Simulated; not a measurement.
# AlNH+ (triplet): one geometry, many settings, part 2 of 2

Gaussian basis; the settings change from run to run. The steps go on from the part before.

## Step 6: CCSDT(Q) on UHF/6-31G

in.yaml reads:

```yaml
crystal:
  periodic: [false, false, false]
  atoms:
    - {symbol: Al, position_ang: [0.000000, 0.000000, 0.050833]}
    - {symbol: N, position_ang: [0.000000, 0.000000, -1.681761]}
    - {symbol: H, position_ang: [0.000000, 0.000000, 1.630928]}
basis:
  gaussian: {orbitals: 6-31G}
total_charge: 1
magnetization: {spin_polarized: true, initial_magnetization: 2}
correlation: {method: ccsdt_q, electrons: valence}
```

Run with:

```console
$ dft run in.yaml --threads 1 --pin off --events-out ev --progress --plain --max-ram 2393MiB
```

What it wrote (excerpt; [...] marks lines left out):

```text
Functional definition: HF
  name "HF"
  cite "Fock, Z. Phys. 61, 126 (1930) doi:10.1007/BF01340294"
  parent pbe
[...]
501 factors; integrals over basis functions are off by at most 2.1e-7 eV
[...]
mean field -8068.72755324 eV, -296.5202684015 hartree, gradient 2.5e-6 eV, S^2 2.020289; 9 other end points of the search recorded, 0 dependent functions left out
determinant -8068.72755324 eV, -296.5202684015 hartree, with singles and doubles -8071.40806676 eV, -296.6187754565 hartree
determinant -8067.84520185 eV, -296.4878425861 hartree, with singles and doubles -8070.65292793 eV, -296.5910246165 hartree
6 core orbitals not correlated: weight in the atoms' cores, before any rotation towards them, 1.000 or more for the frozen orbitals, at most 0.000 for the correlated occupied ones
reference -8068.72755324 eV, -296.5202684015 hartree; 5, 3 occupied and 13, 15 virtual orbitals, 501 factors
second order -2.14259128 eV of doubles, -0.00000000 eV of singles
cycle   1  -2.45560566 eV  change   -3.1e-1 eV  update   6.8e-2
[...]
cycle  20  -2.76170910 eV  change   -1.3e-7 eV  update   5.3e-7
perturbative correction -0.00624657 eV, -0.0002295571 hartree
Total energy: -8071.49550891 eV, -296.6219888962 hartree
```

Wall time 3.4 s (1 thread of Intel Xeon Platinum 8175M at 2.50GHz, shared host).

From the report: ⟨S²⟩ of the determinant 2.020 (pure triplet: 2.00); correlation -2.7680 eV; T1 0.023; largest double amplitude 0.07.

## Step 7: CASSCF(2,10)/def2-SVP

in.yaml reads:

```yaml
crystal:
  periodic: [false, false, false]
  atoms:
    - {symbol: Al, position_ang: [0.000000, 0.000000, 0.050833]}
    - {symbol: N, position_ang: [0.000000, 0.000000, -1.681761]}
    - {symbol: H, position_ang: [0.000000, 0.000000, 1.630928]}
basis:
  gaussian: {orbitals: def2-SVP}
total_charge: 1
magnetization: {spin_polarized: false, initial_magnetization: 2}
correlation: {active_space: {window: {electrons: 2, orbitals: 10}, states: [{multiplicity: 3, weights: [1, 1, 1]}]}}
scf: {lower_state_search: full}
```

Launched as before.

What it wrote (excerpt; [...] marks lines left out):

```text
Functional definition: HF
  name "HF"
  cite "Fock, Z. Phys. 61, 126 (1930) doi:10.1007/BF01340294"
  parent pbe
[...]
598 factors; integrals over basis functions are off by at most 2.6e-7 eV
[...]
mean field -8066.81486753 eV, -296.4499784980 hartree, gradient 4.2e-6 eV, S^2 2.000000; 12 other end points of the search recorded, 0 dependent functions left out
reference -8066.81486753 eV, -296.4499784980 hartree; 11, 9 occupied and 26, 28 virtual orbitals, 598 factors
state -8066.68720370 eV, -296.4452869391 hartree
state -8059.67603401 eV, -296.1876312052 hartree
state -8059.67603401 eV, -296.1876312052 hartree
Total energy: -8062.01309057 eV, -296.2735164498 hartree
```

It took 9 s on 1 thread of Intel Xeon Platinum 8175M at 2.50GHz, shared host.

From the report: 100 determinants; active occupations (of the averaged states) 0.67, 0.66, 0.66, 0.01, 0.01, 0.00, 0.00, 0.00, 0.00, 0.00.

## Step 8: HF/cc-pVDZ

in.yaml reads:

```yaml
crystal:
  periodic: [false, false, false]
  atoms:
    - {symbol: Al, position_ang: [0.000000, 0.000000, 0.050833]}
    - {symbol: N, position_ang: [0.000000, 0.000000, -1.681761]}
    - {symbol: H, position_ang: [0.000000, 0.000000, 1.630928]}
basis:
  gaussian: {orbitals: cc-pVDZ}
total_charge: 1
magnetization: {spin_polarized: true, initial_magnetization: 2}
hamiltonian: {xc: hf}
accuracy: high
output: {orbitals: {seedname: orbitals}}
```

Launched as before.

What it wrote (excerpt; [...] marks lines left out):

```text
Functional definition: HF
  name "HF"
  cite "Fock, Z. Phys. 61, 126 (1930) doi:10.1007/BF01340294"
  parent pbe
[...]
725 factors; integrals over basis functions are off by at most 3.8e-9 eV
[...]
mean field -8070.44251431 eV, -296.5832920586 hartree, gradient 8.1e-9 eV, S^2 2.012163; 3 other end points of the search recorded, 0 dependent functions left out
reference -8070.44251431 eV, -296.5832920586 hartree; 11, 9 occupied and 26, 28 virtual orbitals, 725 factors
Total energy: -8070.44251431 eV, -296.5832920586 hartree
```

It took 1.1 s on 1 thread of Intel Xeon Platinum 8175M at 2.50GHz, shared host.

From the report: ⟨S²⟩ of the determinant 2.012 (pure triplet: 2.00).

## Step 9: BCCD(T) on ROHF/def2-SVP

in.yaml reads:

```yaml
crystal:
  periodic: [false, false, false]
  atoms:
    - {symbol: Al, position_ang: [0.000000, 0.000000, 0.050833]}
    - {symbol: N, position_ang: [0.000000, 0.000000, -1.681761]}
    - {symbol: H, position_ang: [0.000000, 0.000000, 1.630928]}
basis:
  gaussian: {orbitals: def2-SVP}
total_charge: 1
magnetization: {spin_polarized: false, initial_magnetization: 2}
hamiltonian: {pseudopotentials: {relativity: scalar}}
correlation: {method: bccd_t, electrons: all}
scf: {omitted_lower_state_checks: [cluster_reference]}
output: {forces: true}
```

The command is unchanged.

What it wrote (excerpt; [...] marks lines left out):

```text
Functional definition: HF
  name "HF"
  cite "Fock, Z. Phys. 61, 126 (1930) doi:10.1007/BF01340294"
  parent pbe
[...]
349 factors; integrals over basis functions are off by at most 1.3e-3 eV
[...]
mean field -8078.36032110 eV, -296.8742660910 hartree, gradient 9.3e-7 eV, S^2 2.000000; 7 other end points of the search recorded, 0 dependent functions left out
reference -8078.36032110 eV, -296.8742660910 hartree; 11, 9 occupied and 26, 28 virtual orbitals, 349 factors
second order -4.03176470 eV of doubles, -0.08763236 eV of singles
cycle   1  -4.62766190 eV  change   -5.1e-1 eV  update   5.9e-2
[...]
cycle  16  -4.82080881 eV  change   -2.0e-7 eV  update   2.6e-7
perturbative correction -0.11266534 eV, -0.0041403749 hartree
[...]
Total energy: -8083.29379524 eV, -297.0555679219 hartree
Relativity: scalar
Atom 0 at     0.000000     0.000000     0.050833 Å, force     0.000000     0.000000     4.016853 eV/Å
Atom 1 at     0.000000     0.000000    -1.681761 Å, force     0.000000     0.000000    -3.520058 eV/Å
Atom 2 at     0.000000     0.000000     1.630928 Å, force     0.000000     0.000000    -0.496795 eV/Å
Dipole moment:    -0.000000     0.000000     0.661247 e Å
Checks for a lower state left out: cluster_reference
```

Wall time 8 s (1 thread of Intel Xeon Platinum 8175M at 2.50GHz, shared host).

From the report: correlation -4.9335 eV; largest double amplitude 0.05.

## Step 10: BCCD/6-31G

in.yaml reads:

```yaml
crystal:
  periodic: [false, false, false]
  atoms:
    - {symbol: Al, position_ang: [0.000000, 0.000000, 0.050833]}
    - {symbol: N, position_ang: [0.000000, 0.000000, -1.681761]}
    - {symbol: H, position_ang: [0.000000, 0.000000, 1.630928]}
basis:
  gaussian: {orbitals: 6-31G}
total_charge: 1
magnetization: {spin_polarized: false, initial_magnetization: 2}
hamiltonian: {xc: {name: r2SCAN}}
correlation: {method: bccd, electrons: outside_noble_gas}
```

Launched as before.

What it wrote (excerpt; [...] marks lines left out):

```text
Functional definition: r2SCAN
  name "r2SCAN"
  cite "Furness, Kaplan, Ning, Perdew & Sun, J. Phys. Chem. Lett. 11, 8208 (2020) doi:10.1021/acs.jpclett.0c02405"
  cite "Furness, Kaplan, Ning, Perdew & Sun, J. Phys. Chem. Lett. 11, 9248 (2020) doi:10.1021/acs.jpclett.0c03077"
  parent r2scan
[...]
302 factors; integrals over basis functions are off by at most 1.2e-4 eV
[...]
mean field -8087.57464517 eV, -297.2128862550 hartree, gradient 6.4e-6 eV, S^2 2.000000; 4 other end points of the search recorded, 0 dependent functions left out
[...]
6 core orbitals not correlated: weight in the atoms' cores, before any rotation towards them, 1.000 or more for the frozen orbitals, at most 0.000 for the correlated occupied ones
reference -8068.34940950 eV, -296.5063718754 hartree; 5, 3 occupied and 13, 15 virtual orbitals, 302 factors
second order -2.41873891 eV of doubles, -0.23105327 eV of singles
cycle   1  -2.81256336 eV  change   -1.7e-1 eV  update   7.1e-2
[...]
cycle  13  -3.00839912 eV  change   -2.8e-6 eV  update   5.0e-6
Total energy: -8071.35780862 eV, -296.6169285040 hartree
```

It took 3.6 s on 1 thread of Intel Xeon Platinum 8175M at 2.50GHz, shared host.

From the report: correlation -3.0084 eV; largest double amplitude 0.06.

## Step 11: All runs side by side

Where basis and cores are those of an earlier FCI/6-31G run (-8071.4947 eV), and the state is the same kind, the miss against it is given.

```csv
level,correlated,functions,energy (eV),from FCI (meV),time
"MRCISD+Q(4,4)/6-31G",all,24,-8071.6010,,1.7 s
"MRCISD+Q(4,4)/6-31G (mean of several states)",valence,24,-8069.1390,,2.5 s
BCCD on ROHF/6-31G,valence,24,-8071.3951,99.6,1.8 s
CCSDT/6-31G (on PBE orbitals),outside noble gas,24,-8071.4086,86.1,7 s
CCSDT(Q) on UHF/6-31G,valence,24,-8071.4955,-0.8,3.4 s
"CASSCF(2,10)/def2-SVP (mean of several states)",,37,-8062.0131,,9 s
HF/cc-pVDZ,,37,-8070.4425,,1.1 s
BCCD(T) on ROHF/def2-SVP (relativity set),all,37,-8083.2938,,8 s
BCCD/6-31G (on r2SCAN orbitals),outside noble gas,24,-8071.3578,136.9,3.6 s
```

## Step 12: What came out

This closing draws on all 2 parts.

| quantity | value |
| --- | --- |
| runs | 9 |
| quickest | HF/cc-pVDZ, 1.1 s |
| slowest | CASSCF(2,10)/def2-SVP (mean of several states), 9 s |

**Reading.** Total energies in different bases, with other cores or another treatment of relativity can't be set against each other. CASSCF(2,10)/def2-SVP (mean of several states) took 8 times as long as HF/cc-pVDZ; the jobs differ in more than the method. Among the correlated runs with a miss given, it spans -1 to +137 meV. Cores frozen from Kohn-Sham orbitals shift the total energy.
